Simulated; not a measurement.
# SiSF+ (singlet): one geometry, many settings

Aim: run SiSF+ (singlet) at one geometry under a spread of methods and options, and see what each costs and gives.

Computed with an electronic-structure code, Gaussian basis. Level: the settings change from run to run.

32 further runs of the same task are left out: 13 for a known fault of the program, 7 that didn't finish, 12 set aside as unsound or not needed.

## Step 1: What is computed

The geometry is a PBE0/def2-TZVP stationary point (not a proven minimum) of the parent state, kept for this charge and spin.

3 atoms, charge 1, spin multiplicity 1.

Atoms are counted from 1 here; the program's logs count them from 0.

Bond lengths: F1–Si3 1.592 Å, S2–Si3 1.947 Å. Angles: F1–Si3–S2 126.3°.

## Step 2: HF/def2-SVP

File in.yaml:

```yaml
crystal:
  periodic: [false, false, false]
  atoms:
    - {symbol: F, position_ang: [0.000000, 0.422766, 1.742822]}
    - {symbol: S, position_ang: [0.000000, 0.166918, -1.408718]}
    - {symbol: Si, position_ang: [0.000000, -0.476548, 0.429393]}
basis:
  gaussian: {orbitals: def2-SVP, fitting: {mean_field: def2-universal-jkfit}}
total_charge: 1
magnetization: {spin_polarized: false}
hamiltonian: {xc: hf}
accuracy: high
output: {orbitals: {seedname: orbitals}}
```

On the command line:

```console
$ dft run in.yaml --threads 1 --pin off --events-out ev --progress --plain --max-ram 2393MiB
```

Output:

```text
Functional definition: HF
  name "HF"
  cite "Fock, Z. Phys. 61, 126 (1930) doi:10.1007/BF01340294"
  parent pbe
  exchange = exact_x
  correlation = 0
333 factors; integrals over basis functions are off by at most 8.6e-2 eV
mean field evaluation 1: about -21363.1309 eV, gradient 5.1e1 eV
mean field evaluation 2: about -21365.4591 eV, gradient 4.0e1 eV
mean field evaluation 4: about -21368.3129 eV, gradient 1.3e0 eV
mean field evaluation 8: about -21368.3770 eV, gradient 9.9e-3 eV
mean field evaluation 16: about -21366.1939 eV, gradient 4.9e0 eV
mean field evaluation 32: about -21368.3770 eV, gradient 1.9e-8 eV
mean field -21368.37696278 eV, -785.2733693762 hartree, gradient 1.9e-8 eV, S^2 0.000000; 0 other end points of the search recorded, 0 dependent functions left out
reference -21368.37696278 eV, -785.2733693762 hartree; 19, 19 occupied and 31, 31 virtual orbitals, 333 factors
Total energy: -21368.37696278 eV, -785.2733693762 hartree
```

Wall time 0.95 s (1 thread of AMD EPYC, shared host).

## Step 3: MP2 on RHF/aug-cc-pVDZ

File in.yaml:

```yaml
crystal:
  periodic: [false, false, false]
  atoms:
    - {symbol: F, position_ang: [0.000000, 0.422766, 1.742822]}
    - {symbol: S, position_ang: [0.000000, 0.166918, -1.408718]}
    - {symbol: Si, position_ang: [0.000000, -0.476548, 0.429393]}
basis:
  gaussian: {orbitals: aug-cc-pVDZ}
total_charge: 1
magnetization: {spin_polarized: false}
correlation: {method: mp2, electrons: valence}
```

Same command.

Output:

```text
Functional definition: HF
  name "HF"
  cite "Fock, Z. Phys. 61, 126 (1930) doi:10.1007/BF01340294"
  parent pbe
  exchange = exact_x
  correlation = 0
769 factors; integrals over basis functions are off by at most 4.5e-4 eV
mean field evaluation 1: about -21371.6051 eV, gradient 5.3e1 eV
mean field evaluation 2: about -21371.7100 eV, gradient 5.3e1 eV
mean field evaluation 4: about -21376.9643 eV, gradient 2.4e0 eV
mean field evaluation 8: about -21377.0994 eV, gradient 8.8e-1 eV
mean field evaluation 16: about -21377.1352 eV, gradient 1.7e-6 eV
mean field evaluation 32: about -21376.7883 eV, gradient 8.1e0 eV
mean field -21377.13523532 eV, -785.5952299555 hartree, gradient 2.2e-6 eV, S^2 0.000000; 3 other end points of the search recorded, 0 dependent functions left out; unrestricted orbitals would lower it
11 core orbitals not correlated: weight in the atoms' cores, before any rotation towards them, 1.000 or more for the frozen orbitals, at most 0.000 for the correlated occupied ones
reference -21377.13523532 eV, -785.5952299555 hartree; 8, 8 occupied and 58, 58 virtual orbitals, 769 factors
second order -11.51927474 eV of doubles, -0.00000000 eV of singles
Total energy: -21388.65451007 eV, -786.0185554942 hartree
```

Wall time 6 s (1 thread of AMD EPYC, shared host).

## Step 4: CASCI(2,4)/STO-3G

Edit in.yaml of step 3 so:

```diff
@@ -7,5 +7,4 @@
 basis:
-  gaussian: {orbitals: aug-cc-pVDZ}
+  gaussian: {orbitals: STO-3G}
 total_charge: 1
-magnetization: {spin_polarized: false}
-correlation: {method: mp2, electrons: valence}
+correlation: {active_space: {window: {electrons: 2, orbitals: 4}, fixed_orbitals: true, states: [{multiplicity: 1, weights: [1, 1]}, {multiplicity: 3, weights: [1]}], root: 1}}
```

Same command.

Output:

```text
Functional definition: HF
  name "HF"
  cite "Fock, Z. Phys. 61, 126 (1930) doi:10.1007/BF01340294"
  parent pbe
  exchange = exact_x
  correlation = 0
398 factors; integrals over basis functions are off by at most 4.3e-8 eV
mean field evaluation 1: about -21124.5039 eV, gradient 3.7e1 eV
mean field evaluation 2: about -21124.5241 eV, gradient 3.7e1 eV
mean field evaluation 4: about -21131.0323 eV, gradient 4.8e0 eV
mean field evaluation 8: about -21131.2598 eV, gradient 2.2e-1 eV
mean field -21131.25869322 eV, -776.5594336944 hartree, gradient 2.9e-6 eV, S^2 0.000000; 0 other end points of the search recorded, 0 dependent functions left out
reference -21131.25869322 eV, -776.5594336944 hartree; 19, 19 occupied and 4, 4 virtual orbitals, 398 factors
state -21132.21359121 eV, -776.5945255481 hartree
state -21127.77534348 eV, -776.4314229524 hartree
state -21131.39392968 eV, -776.5644035425 hartree
Total energy: -21127.77534348 eV, -776.4314229524 hartree
```

Run time: 0.59 s. Hardware: 1 thread of AMD EPYC, shared host.

From the report: 10 determinants; active occupations (of the averaged states) 1.30, 0.68, 0.02, 0.00.

## Step 5: MP2 on RHF/cc-pVDZ

File in.yaml:

```yaml
crystal:
  periodic: [false, false, false]
  atoms:
    - {symbol: F, position_ang: [0.000000, 0.422766, 1.742822]}
    - {symbol: S, position_ang: [0.000000, 0.166918, -1.408718]}
    - {symbol: Si, position_ang: [0.000000, -0.476548, 0.429393]}
basis:
  gaussian: {orbitals: cc-pVDZ}
total_charge: 1
magnetization: {spin_polarized: false}
correlation: {method: mp2, electrons: all}
```

Same command.

Output:

```text
Functional definition: HF
  name "HF"
  cite "Fock, Z. Phys. 61, 126 (1930) doi:10.1007/BF01340294"
  parent pbe
  exchange = exact_x
  correlation = 0
506 factors; integrals over basis functions are off by at most 8.1e-4 eV
mean field evaluation 1: about -21370.9858 eV, gradient 5.1e1 eV
mean field evaluation 2: about -21371.2787 eV, gradient 5.1e1 eV
mean field evaluation 4: about -21376.4554 eV, gradient 2.2e0 eV
mean field evaluation 8: about -21376.5959 eV, gradient 7.9e-1 eV
mean field evaluation 16: about -21376.6287 eV, gradient 2.2e-6 eV
mean field evaluation 32: about -21376.2912 eV, gradient 8.0e0 eV
mean field -21376.62866203 eV, -785.5766137304 hartree, gradient 1.1e-6 eV, S^2 0.000000; 2 other end points of the search recorded, 0 dependent functions left out; unrestricted orbitals would lower it
reference -21376.62866203 eV, -785.5766137304 hartree; 19, 19 occupied and 31, 31 virtual orbitals, 506 factors
second order -11.32024394 eV of doubles, -0.00000000 eV of singles
Total energy: -21387.94890598 eV, -785.9926250222 hartree
```

Wall time 3.5 s (1 thread of AMD EPYC, shared host).

## Step 6: CISD/cc-pVDZ

Edit in.yaml of step 5 so:

```diff
@@ -9,3 +9,4 @@
 total_charge: 1
-magnetization: {spin_polarized: false}
-correlation: {method: mp2, electrons: all}
+correlation: {active_space: {ras: {orbitals: [8, 0, 31], electrons: 16, max_holes: 2, max_particles: 2}, fixed_orbitals: true}}
+accuracy: high
+output: {forces: true}
```

The command is unchanged.

Output:

```text
Functional definition: HF
  name "HF"
  cite "Fock, Z. Phys. 61, 126 (1930) doi:10.1007/BF01340294"
  parent pbe
  exchange = exact_x
  correlation = 0
1002 factors; integrals over basis functions are off by at most 3.8e-9 eV
mean field evaluation 1: about -21370.9657 eV, gradient 5.1e1 eV
mean field evaluation 2: about -21371.2719 eV, gradient 5.1e1 eV
mean field evaluation 4: about -21376.4530 eV, gradient 2.2e0 eV
mean field evaluation 8: about -21376.5960 eV, gradient 7.9e-1 eV
mean field evaluation 16: about -21376.6288 eV, gradient 1.3e-8 eV
mean field evaluation 32: about -21373.2259 eV, gradient 6.2e0 eV
mean field -21376.62882763 eV, -785.5766198161 hartree, gradient 3.5e-8 eV, S^2 0.000000; 2 other end points of the search recorded, 0 dependent functions left out
reference -21376.62882763 eV, -785.5766198161 hartree; 19, 19 occupied and 31, 31 virtual orbitals, 1002 factors
state -21386.68280794 eV, -785.9460967775 hartree
the calculation of the forces begins
Total energy: -21386.68280794 eV, -785.9460967775 hartree
Atom 0 at     0.000000     0.422766     1.742822 Å, force     0.000000    -0.885436     0.520034 eV/Å
Atom 1 at     0.000000     0.166918    -1.408718 Å, force    -0.000000    -0.838386    -0.139221 eV/Å
Atom 2 at     0.000000    -0.476548     0.429393 Å, force     0.000000     1.723821    -0.380812 eV/Å
Dipole moment:     0.000000    -0.510582     0.091412 e Å
```

It took 13 s on 1 thread of AMD EPYC, shared host.

From the report: 45,213 determinants.

## Step 7: BCCD(T) on RHF/6-31++G**

File in.yaml:

```yaml
crystal:
  periodic: [false, false, false]
  atoms:
    - {symbol: F, position_ang: [0.000000, 0.422766, 1.742822]}
    - {symbol: S, position_ang: [0.000000, 0.166918, -1.408718]}
    - {symbol: Si, position_ang: [0.000000, -0.476548, 0.429393]}
basis:
  gaussian: {orbitals: "6-31++G**"}
total_charge: 1
magnetization: {spin_polarized: false}
correlation: {method: bccd_t, electrons: outside_noble_gas}
accuracy: high
scf: {omitted_lower_state_checks: [cluster_reference]}
output: {forces: true}
```

The command is unchanged.

Output:

```text
Functional definition: HF
  name "HF"
  cite "Fock, Z. Phys. 61, 126 (1930) doi:10.1007/BF01340294"
  parent pbe
  exchange = exact_x
  correlation = 0
these checks for a lower state are left out or cut short: cluster_reference
1135 factors; integrals over basis functions are off by at most 3.5e-9 eV
mean field evaluation 1: about -21370.3164 eV, gradient 5.3e1 eV
mean field evaluation 2: about -21370.3522 eV, gradient 5.3e1 eV
mean field evaluation 4: about -21375.6621 eV, gradient 2.4e0 eV
mean field evaluation 8: about -21375.7976 eV, gradient 6.1e-1 eV
mean field evaluation 16: about -21375.8109 eV, gradient 1.5e-7 eV
mean field evaluation 32: about -21375.7970 eV, gradient 7.0e-1 eV
mean field -21375.81091806 eV, -785.5465621937 hartree, gradient 1.2e-8 eV, S^2 0.000000; 3 other end points of the search recorded, 0 dependent functions left out; unrestricted orbitals would lower it
11 core orbitals not correlated: weight in the atoms' cores, before any rotation towards them, 1.000 or more for the frozen orbitals, at most 0.000 for the correlated occupied ones
reference -21375.81091806 eV, -785.5465621937 hartree; 8, 8 occupied and 46, 46 virtual orbitals, 1135 factors
second order -10.41393932 eV of doubles, -0.00000000 eV of singles
cycle   1  -10.34284395 eV  change    7.1e-2 eV  update   1.3e-1
cycle   2  -10.74433953 eV  change   -4.0e-1 eV  update   5.6e-2
cycle   3  -10.86466326 eV  change   -1.2e-1 eV  update   3.3e-2
cycle   4  -10.85254819 eV  change    1.2e-2 eV  update   1.3e-2
cycle   5  -10.84534872 eV  change    7.2e-3 eV  update   6.9e-3
cycle   6  -10.84891586 eV  change   -3.6e-3 eV  update   3.7e-3
cycle   7  -10.84940103 eV  change   -4.9e-4 eV  update   2.4e-3
cycle   8  -10.84859066 eV  change    8.1e-4 eV  update   1.4e-3
cycle   9  -10.84966447 eV  change   -1.1e-3 eV  update   6.5e-4
cycle  10  -10.84963949 eV  change    2.5e-5 eV  update   3.5e-4
cycle  11  -10.84972956 eV  change   -9.0e-5 eV  update   1.5e-4
cycle  12  -10.84991012 eV  change   -1.8e-4 eV  update   6.2e-5
cycle  13  -10.84991328 eV  change   -3.2e-6 eV  update   2.7e-5
cycle  14  -10.84996231 eV  change   -4.9e-5 eV  update   1.5e-5
cycle  15  -10.84997435 eV  change   -1.2e-5 eV  update   4.6e-6
cycle  16  -10.84997499 eV  change   -6.4e-7 eV  update   2.2e-6
cycle  17  -10.84997525 eV  change   -2.6e-7 eV  update   1.0e-6
cycle  18  -10.84997536 eV  change   -1.1e-7 eV  update   5.9e-7
cycle  19  -10.84997500 eV  change    3.6e-7 eV  update   3.5e-7
cycle  20  -10.84997484 eV  change    1.6e-7 eV  update   1.8e-7
cycle  21  -10.84997480 eV  change    3.3e-8 eV  update   1.1e-7
cycle  22  -10.84997486 eV  change   -5.9e-8 eV  update   6.1e-8
cycle  23  -10.84997487 eV  change   -7.0e-9 eV  update   5.2e-8
cycle  24  -10.84997475 eV  change    1.2e-7 eV  update   2.1e-7
cycle  25  -10.84997478 eV  change   -3.4e-8 eV  update   9.7e-8
cycle  26  -10.84997470 eV  change    8.1e-8 eV  update   5.7e-8
cycle  27  -10.84997468 eV  change    1.9e-8 eV  update   1.7e-8
cycle  28  -10.84997469 eV  change   -3.1e-9 eV  update   9.0e-9
cycle  29  -10.84997468 eV  change    2.1e-9 eV  update   5.0e-9
cycle  30  -10.84997469 eV  change   -4.2e-9 eV  update   2.3e-9
cycle  31  -10.84997469 eV  change   -1.2e-9 eV  update   1.0e-9
perturbative correction -0.56051542 eV, -0.0205985618 hartree
the calculation of the forces begins
Total energy: -21387.22140817 eV, -785.9658899710 hartree
Atom 0 at     0.000000     0.422766     1.742822 Å, force    -0.000000    -0.949907    -0.100187 eV/Å
Atom 1 at     0.000000     0.166918    -1.408718 Å, force    -0.000000    -0.462125    -0.478812 eV/Å
Atom 2 at     0.000000    -0.476548     0.429393 Å, force     0.000000     1.412032     0.578998 eV/Å
Dipole moment:    -0.000000    -0.412350    -0.038405 e Å
Checks for a lower state left out: cluster_reference
```

Run time: 44 s. Hardware: 1 thread of AMD EPYC, shared host; peak memory 0.36 GiB.

From the report: correlation -11.4105 eV; largest double amplitude 0.17.

## Step 8: All runs side by side

Where basis and cores are those of an earlier RCCSDT(Q)/cc-pVDZ run (-21388.5797 eV), and the state is the same kind, the miss against it is given.

```csv
level,correlated,functions,energy (eV),from RCCSDT(Q) (meV),time
HF/def2-SVP,,50,-21368.3770,,0.95 s
MP2 on RHF/aug-cc-pVDZ,valence,77,-21388.6545,,6 s
"CASCI(2,4)/STO-3G (excited root 1 of an average)",,23,-21127.7753,,0.59 s
MP2 on RHF/cc-pVDZ,all,50,-21387.9489,,3.5 s
CISD/cc-pVDZ,outside noble gas,50,-21386.6828,1896.9,13 s
BCCD(T) on RHF/6-31++G**,outside noble gas,65,-21387.2214,,44 s
```

## Step 9: Results

```
quantity                                                     value
    runs                                                         6
quickest  CASCI(2,4)/STO-3G (excited root 1 of an average), 0.59 s
 slowest                            BCCD(T) on RHF/6-31++G**, 44 s
```

**Reading.** Total energies in different bases, with other cores or another treatment of relativity can't be set against each other. BCCD(T) on RHF/6-31++G** took 74 times as long as CASCI(2,4)/STO-3G (excited root 1 of an average); the jobs differ in more than the method.
